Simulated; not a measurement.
A comparison from first-principles data. At an interface, oxygen moves towards the element that binds it most strongly. Formation energy per oxygen atom ranks the binary oxides, and the reference for it cancels in every difference.

The reference row is α-quartz SiO2. Reaction per O atom: the row's oxide plus the reference's other element gives the reference oxide plus the row's element.

Methods, by column (unnamed code with an older set of its potentials): ΔH_f: r²SCAN, 0 K, against the elements in the same set-up, no fitted corrections; the partner's electronegativity: pymatgen's element table.

Spin–orbit coupling is left out unless named. ΔH_f counts from the lowest computed solid of each element, oxygen or nitrogen as a molecular crystal: Al (Fm-3m), Ge (Fd-3m), La (P6_3/mmc), O (C2/m, antiferromagnetic), Ru (P6_3/mmc), Si (Fd-3m).

| crystal | ΔH_f (eV/atom) | atoms per O | electronegativity of the partner (Pauling) | measured ΔH_f (eV/atom) |
|---|---|---|---|---|
| sapphire (α-Al2O3) | −3.283 | 1.667 | 1.61 | – |
| α-quartz SiO2, reference | −2.991 | 1.500 | 1.90 | – |
| RuO2 (rutile) | −1.150 | 1.500 | 2.20 | −1.05 |
| GeO2 (rutile) | −1.783 | 1.500 | 2.01 | – |
| La2O3 (P-3m1) | −3.655 | 1.667 | 1.10 | −3.72 |

Definitions used: energy per O = ΔH_f × atoms per O; reaction energy = reference − row (positive: the row is not reduced).

From the table, find energy per O and reaction energy for sapphire.


1. energy per O: −3.283 × 1.667 = −5.473 eV
2. reaction energy: (−4.487) − (−5.473) = 0.99 eV

Put the candidates in order of reaction energy, most stable first.

The same steps for every row:

```tsv
crystal	energy per O (eV)	reaction energy (eV)
sapphire (α-Al2O3)	−5.473	0.99
α-quartz SiO2, reference	−4.487	0.00
RuO2 (rutile)	−1.725	−2.76
GeO2 (rutile)	−2.675	−1.81
La2O3 (P-3m1)	−6.093	1.61
```

In order of reaction energy, most stable first: La2O3 (1.61 ± 0.071), sapphire (0.99 ± 0.071), α-quartz SiO2 (0.00 ± 0.065), GeO2 (−1.81 ± 0.065), RuO2 (−2.76 ± 0.065). The ± follows from allowances picked for this note (ΔH_f 0.04 eV/atom, 0.025 eV on the figure itself), carried to first order and added in quadrature, each row's own inputs moving alone; ≈ joins neighbours closer than their two ± added in quadrature. 2 of the 4 others clearly beat the reference on this figure.

Not reduced by the reference's element: sapphire, La2O3 (the elements of such rows can in turn scavenge oxygen from α-quartz SiO2). Reduced: RuO2, GeO2.

ΔH_f, computed minus measured: RuO2 −0.10 eV/atom, La2O3 +0.07 eV/atom.

Lower oxides of the row's element, ternary and intermetallic products and entropy are ignored and can undo a positive result. Uncorrected formation energies carry the functional's error for the molecule, which cancels in the reaction energy. Phases over 50 meV/atom above the lowest one at hand were not drawn (by r²SCAN where it compared them, else by the largest value; a layered or molecular lowest phase counts only with a dispersion term); other phases could lie lower still. Rows are perfect crystals in the structures named, stable or not; films, defects and interfaces will differ. The rows are a sample and no shortlist: familiar crystals first, some related and some not, whatever their agreement with measurement; tables with many equal figures were not kept. Limits of the draw: ΔH_f under −0.1 eV/atom; for ΔH_f, runs without a dispersion term, no Mn, and elements whose lowest cell is their usual one. As a rule kept out of such tables: 4f compounds, open-shell compounds run without a Hubbard term, cells found unstable in the tests at hand, cells close to a higher symmetry, and runs set to a pressure or over 12 % in volume from the crystal's fullest run. A dash marks a value that is not given here.

A measured value of the kinds listed is shown where the reference table holds a checked lead value of that kind for the structure, not marked there as doubtful, approximate or recalled, whatever its agreement with ours; values from the Materials Project, the COD, web pages and sources after 2024 are not used, and direct gaps only where our runs find the gap direct. Sources of the measured entries: RuO2 ΔH_f (room temperature; 298 K), as given in arXiv:1811.08952. La2O3 ΔH_f (room temperature; 298 K), as given in Zhang et al. 2018, doi:10.1038/s41524-018-0065-z. Differences from them hold thermal and zero-point effects unless the basis says static lattice.
